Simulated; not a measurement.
**Question.** Rb (bcc (W type), Im-3m) is relaxed with PBE+D3(BJ) (plane waves, PAW). What lattice parameters of the conventional cell result?

**Answer.** a = 5.549 Å.

Measured, for comparison: a (Å) 5.576 [static lattice; 0 K; as given in Gábor I. Csonka, John P. Perdew, Adrienn Ruzsinszky et al., Physical Review B (2009), arXiv:0903.4037] against 5.549. The calculation is for a static lattice.

The cell was relaxed with PBE+D3(BJ) under the symmetry of its start. The pairwise dispersion correction was not fitted to metals.

Potentials: the earlier of the program's two PAW sets.
